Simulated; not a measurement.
For rock-salt ScN, PBEsol-D3(BJ) (plane waves, PAW) gives:

* **lattice parameter a**: 4.431 Å
* **bulk modulus**: 224 GPa

Q: What does r²SCANh (plane waves, PAW) give for the same quantities?

A: 
- lattice constant a: 4.493 Å (grows by 1.4 %)
- bulk modulus: 218 GPa (falls by 2.7 %)

For comparison: lattice constant a 4.501 Å (measured, room temperature, not corrected to a static lattice, our sources range from 4.500 to 4.520; as tabulated in Ekuma et al. (2012), arXiv:1206.4277).

Changes are worked out from the printed values.

Unless a cell is named, each level is at its own relaxed cell (PBEsol-D3(BJ) 10.87, r²SCANh 11.33 Å³/atom).

The program's density-functional and Hartree–Fock values are scalar-relativistic unless marked +SOC, with PAW data made under PBE.
